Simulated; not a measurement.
Values for one crystal, relaxed and computed with LDA (plane waves, PAW); other levels are named.

Volume per atom: 95.51 Å³
Electronic character: metallic (no gap)
Mechanical stability: stable (all eigenvalues of C positive)
Density of states at the Fermi level: 1.4 states/eV per atom (mean over ±0.08 eV)
Young's modulus: 2.4 GPa
Debye temperature from the elastic constants: 45.6 K
Poisson's ratio: 0.34

Which of these materials gives this?
A. Cs, bcc (W type)
B. Sn, β-Sn type
C. Tl, hcp (Mg type)
D. Sr, fcc (Cu type)

A, Cs, bcc (W type)

Space group Im-3m (bcc (W type)). The cell was relaxed with LDA under the symmetry of its start. The volume lies 13 % below the measured one (static lattice; 0 K; as given in Gábor I. Csonka, John P. Perdew, Adrienn Ruzsinszky et al., Physical Review B (2009), arXiv:0903.4037). As this level gives no gap, shear constants depend on the k-mesh and smearing (Fermi–Dirac, 0.1 eV here). Scalar-relativistic: spin–orbit coupling is off unless named, which matters more the heavier the elements.

Potentials: the later of the program's two PAW sets.
